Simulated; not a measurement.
# AlBH (quartet): the correlation ladder at scale of all distances = 0.878, 6-31G, part 2 of 2

Gaussian basis; 6-31G, core rule «outside noble gas», up to 6 orbitals frozen. The steps go on from the part before.

## Step 14: CASSCF and MRCISD+Q, 7 electrons in 9 orbitals

The input, in.yaml:

```yaml
crystal:
  periodic: [false, false, false]
  atoms:
    - {symbol: B, position_ang: [0.000000, 0.000000, -1.595326]}
    - {symbol: Al, position_ang: [0.000000, 0.000000, 0.105360]}
    - {symbol: H, position_ang: [0.000000, 0.000000, 1.489966]}
basis:
  gaussian: {orbitals: 6-31G}
magnetization: {spin_polarized: false, initial_magnetization: 3}
correlation: {method: fic_mrcisd_q, electrons: outside_noble_gas, active_space: {window: {electrons: 7, orbitals: 9}, shells: [{species: Al, l: s, shell: 3}, {species: Al, l: p, shell: 3}, {species: B, l: s, shell: 2}, {species: B, l: p, shell: 2}, {species: H, l: s, shell: 1}]}}
```

Command:

```console
$ dft run in.yaml --threads 1 --pin off --events-out ev --progress --plain --max-ram 2393MiB
```

Output (excerpt; [...] marks lines left out):

```text
Functional definition: HF
  name "HF"
  cite "Fock, Z. Phys. 61, 126 (1930) doi:10.1007/BF01340294"
  parent pbe
[...]
494 factors; integrals over basis functions are off by at most 2.1e-7 eV
[...]
mean field -7264.02991477 eV, -266.9481756316 hartree, gradient 1.3e-6 eV, S^2 3.750000; 0 other end points of the search recorded, 0 dependent functions left out
reference -7264.02991477 eV, -266.9481756316 hartree; 11, 8 occupied and 13, 16 virtual orbitals, 494 factors
state -7265.47272701 eV, -267.0011980034 hartree
contracted CI cycle   1: correlation 0.00000000 eV, 0.0000000000 hartree, residual 4.53e0 eV
contracted CI cycle   2: correlation -0.53510586 eV, -0.0196647775 hartree, residual 9.82e-1 eV
contracted CI cycle   3: correlation -0.55717677 eV, -0.0204758688 hartree, residual 2.28e-1 eV
contracted CI cycle   4: correlation -0.55833901 eV, -0.0205185801 hartree, residual 5.44e-2 eV
contracted CI cycle   5: correlation -0.55839846 eV, -0.0205207651 hartree, residual 1.22e-2 eV
contracted CI cycle   6: correlation -0.55840155 eV, -0.0205208786 hartree, residual 2.57e-3 eV
contracted CI cycle   7: correlation -0.55840169 eV, -0.0205208837 hartree, residual 6.15e-4 eV
state -7265.47272701 eV, -267.0011980034 hartree; corrected -7266.04079971 eV, -267.0220742899 hartree
Total energy: -7266.04079971 eV, -267.0220742899 hartree
Checks for a lower state left out: starts, orbital_swaps
```

It took 2.4 s on 1 thread of INTEL XEON PLATINUM 8581C at 2.30GHz, shared host; peak memory 0.32 GiB.

From the report: 1,184 determinants; active occupations 1.98, 1.96, 0.99, 0.98, 0.98, 0.04, 0.03, 0.03, 0.01.

## Step 15: CASSCF and NEVPT2, 7 electrons in 9 orbitals

The input, in.yaml:

```yaml
crystal:
  periodic: [false, false, false]
  atoms:
    - {symbol: B, position_ang: [0.000000, 0.000000, -1.595326]}
    - {symbol: Al, position_ang: [0.000000, 0.000000, 0.105360]}
    - {symbol: H, position_ang: [0.000000, 0.000000, 1.489966]}
basis:
  gaussian: {orbitals: 6-31G}
magnetization: {spin_polarized: false, initial_magnetization: 3}
correlation: {method: sc_nevpt2, electrons: outside_noble_gas, active_space: {window: {electrons: 7, orbitals: 9}, shells: [{species: Al, l: s, shell: 3}, {species: Al, l: p, shell: 3}, {species: B, l: s, shell: 2}, {species: B, l: p, shell: 2}, {species: H, l: s, shell: 1}]}}
```

The command is unchanged.

Output:

```text
Functional definition: HF
  name "HF"
  cite "Fock, Z. Phys. 61, 126 (1930) doi:10.1007/BF01340294"
  parent pbe
  exchange = exact_x
  correlation = 0
494 factors; integrals over basis functions are off by at most 2.1e-7 eV
mean field evaluation 1: about -7262.6119 eV, gradient 8.2e0 eV
mean field evaluation 2: about -7262.6196 eV, gradient 8.2e0 eV
mean field evaluation 4: about -7263.9940 eV, gradient 1.2e0 eV
mean field evaluation 8: about -7264.0299 eV, gradient 1.8e-3 eV
mean field -7264.02991477 eV, -266.9481756316 hartree, gradient 1.3e-6 eV, S^2 3.750000; 0 other end points of the search recorded, 0 dependent functions left out
reference -7264.02991477 eV, -266.9481756316 hartree; 11, 8 occupied and 13, 16 virtual orbitals, 494 factors
state -7265.47272701 eV, -267.0011980034 hartree
state -7265.47272701 eV, -267.0011980034 hartree; corrected -7265.86710754 eV, -267.0156912203 hartree
Total energy: -7265.86710754 eV, -267.0156912203 hartree
Checks for a lower state left out: starts, orbital_swaps
```

It took 1.4 s on 1 thread of INTEL XEON PLATINUM 8581C at 2.30GHz, shared host.

From the report: 1,184 determinants; active occupations 1.98, 1.96, 0.99, 0.98, 0.98, 0.04, 0.03, 0.03, 0.01.

## Step 16: Full CI

The input, in.yaml:

```yaml
crystal:
  periodic: [false, false, false]
  atoms:
    - {symbol: B, position_ang: [0.000000, 0.000000, -1.595326]}
    - {symbol: Al, position_ang: [0.000000, 0.000000, 0.105360]}
    - {symbol: H, position_ang: [0.000000, 0.000000, 1.489966]}
basis:
  gaussian: {orbitals: 6-31G}
magnetization: {spin_polarized: false, initial_magnetization: 3}
correlation: {method: fci, electrons: outside_noble_gas}
```

Launched as before.

Output:

```text
Functional definition: HF
  name "HF"
  cite "Fock, Z. Phys. 61, 126 (1930) doi:10.1007/BF01340294"
  parent pbe
  exchange = exact_x
  correlation = 0
494 factors; integrals over basis functions are off by at most 2.1e-7 eV
mean field evaluation 1: about -7262.6119 eV, gradient 8.2e0 eV
mean field evaluation 2: about -7262.6196 eV, gradient 8.2e0 eV
mean field evaluation 4: about -7263.9940 eV, gradient 1.2e0 eV
mean field evaluation 8: about -7264.0299 eV, gradient 1.8e-3 eV
mean field -7264.02991477 eV, -266.9481756316 hartree, gradient 1.3e-6 eV, S^2 3.750000; 0 other end points of the search recorded, 0 dependent functions left out
mean field evaluation 16: about -7262.8346 eV, gradient 6.9e0 eV
6 core orbitals not correlated: weight in the atoms' cores, before any rotation towards them, 1.000 or more for the frozen orbitals, at most 0.000 for the correlated occupied ones
reference -7264.02991477 eV, -266.9481756316 hartree; 5, 2 occupied and 13, 16 virtual orbitals, 494 factors
state -7266.04739928 eV, -267.0223168196 hartree
Total energy: -7266.04739928 eV, -267.0223168196 hartree
```

Run time: 3.3 s. Hardware: 1 thread of INTEL XEON PLATINUM 8581C at 2.30GHz, shared host.

From the report: 331,072 determinants, symmetry A2.

## Step 17: How many determinants matter

Natural occupations of the FCI state about the gap (report; correlated orbitals 1 to 10): 1.969, 1.951, 0.990, 0.981, 0.981, 0.037, 0.029, 0.029, 0.010, 0.005. The count of effectively unpaired electrons, Σ n²(2 − n)², is 3.02; a single determinant of this spin has 3.

## Step 18: All levels against the top one

The yardstick is full CI for this spin, exact in this basis with these frozen cores. Rows without a time are mean-field rows or come out of runs for another level: lower rungs of the coupled-cluster runs, CASSCF and MRCISD of the multireference runs, or the Hartree-Fock search. The times of RCCSD(T), UCCSD(T) include forces.

Differences are taken before rounding.

| method | energy from the lowest ROHF (kcal/mol) | from FCI (kcal/mol) | time |
| --- | --- | --- | --- |
| ROHF | 0.00 | +46.53 |  |
| UHF | -0.56 | +45.97 |  |
| RMP2 | -32.84 | +13.69 |  |
| UMP2 | -32.89 | +13.64 |  |
| CISD | -43.87 | +2.65 | 0.87 s |
| RCCSD | -44.96 | +1.57 |  |
| UCCSD | -44.97 | +1.56 |  |
| RCCSD(T) | -46.00 | +0.53 | 0.39 s |
| UCCSD(T) | -46.01 | +0.52 | 0.85 s |
| BCCD(T) | -45.98 | +0.54 | 0.6 s |
| RCCSDT | -46.43 | +0.10 |  |
| UCCSDT | -46.44 | +0.09 |  |
| CISDTQ | -46.49 | +0.04 | 3.7 s |
| RCCSDT(Q) | -46.50 | +0.03 | 1.4 s |
| UCCSDT(Q) | -46.51 | +0.02 | 1.3 s |
| RCCSDTQ | -46.53 | 0.00 | 8 s |
| UCCSDTQ | -46.53 | -0.01 | 8 s |
| CASSCF pair | -8.78 | +37.75 |  |
| NEVPT2 pair | -32.47 | +14.06 | 0.18 s |
| MRCISD pair | -44.12 | +2.41 |  |
| MRCISD+Q pair | -46.16 | +0.37 | 0.42 s |
| CASSCF valence | -33.28 | +13.25 |  |
| NEVPT2 valence | -42.37 | +4.16 | 1.4 s |
| MRCISD valence | -46.15 | +0.38 |  |
| MRCISD+Q valence | -46.38 | +0.15 | 2.4 s |
| FCI | -46.53 | 0 | 3.3 s |

Among the levels timed on like hardware and quicker than the yardstick, those that no quicker one beats, quickest first: NEVPT2 pair (0.18 s, +14.06 kcal/mol); RCCSD(T) (0.39 s, +0.53 kcal/mol); MRCISD+Q pair (0.42 s, +0.37 kcal/mol); UCCSDT(Q) (1.3 s, +0.02 kcal/mol).

## Step 19: What came out

This closing draws on all 2 parts.

```
                         quantity                                                                                                                                         value
          FCI from the ROHF energy                                                                                                                                    -2.0177 eV
                    RMP2 from FCI                                                                                                                               +13.69 kcal/mol
                    UMP2 from FCI                                                                                                                               +13.64 kcal/mol
                   RCCSD from FCI                                                                                                                                +1.57 kcal/mol
                RCCSD(T) from FCI                                                                                                                                +0.53 kcal/mol
                UCCSD(T) from FCI                                                                                                                                +0.52 kcal/mol
               RCCSDT(Q) from FCI                                                                                                                                +0.03 kcal/mol
               UCCSDT(Q) from FCI                                                                                                                                +0.02 kcal/mol
             NEVPT2 pair from FCI                                                                                                                               +14.06 kcal/mol
           MRCISD+Q pair from FCI                                                                                                                                +0.37 kcal/mol
          NEVPT2 valence from FCI                                                                                                                                +4.16 kcal/mol
levels within 1 kcal/mol (43 meV)  RCCSD(T), UCCSD(T), BCCD(T), RCCSDT, UCCSDT, CISDTQ, RCCSDT(Q), UCCSDT(Q), RCCSDTQ, UCCSDTQ, MRCISD+Q pair, MRCISD valence, MRCISD+Q valence
                    T1 diagnostic                                                                                                                                         0.023
   effectively unpaired electrons                                                                                                                                          3.02
```

RCCSD(T) misses by +0.53 kcal/mol, 1.1 % of the correlation energy. One determinant dominates. Of the multireference levels listed MRCISD+Q valence comes nearest in total energy (+0.15 kcal/mol), which doesn't show that its space is the better one. These misses are within one basis, not against nature; the frozen cores of restricted and unrestricted runs differ, which can shift their rows.

Levels on UHF freeze UHF's core orbitals, full CI those of ROHF, so the U rows can settle a little off it for that reason alone.

With open shells the CI space here admits some higher excitations, so it is larger than plain CISD.

For cost: UCCSDT(Q) gets within 0.02 kcal/mol in 1.3 s, where FCI took 3.3 s; the quickest level in the cost chart, NEVPT2 pair, takes 0.18 s and misses by 14.06 kcal/mol.

Hardware used for the timed runs behind this: one thread of Intel Xeon Platinum 8581C. The machines were shared, and the program was a development build.
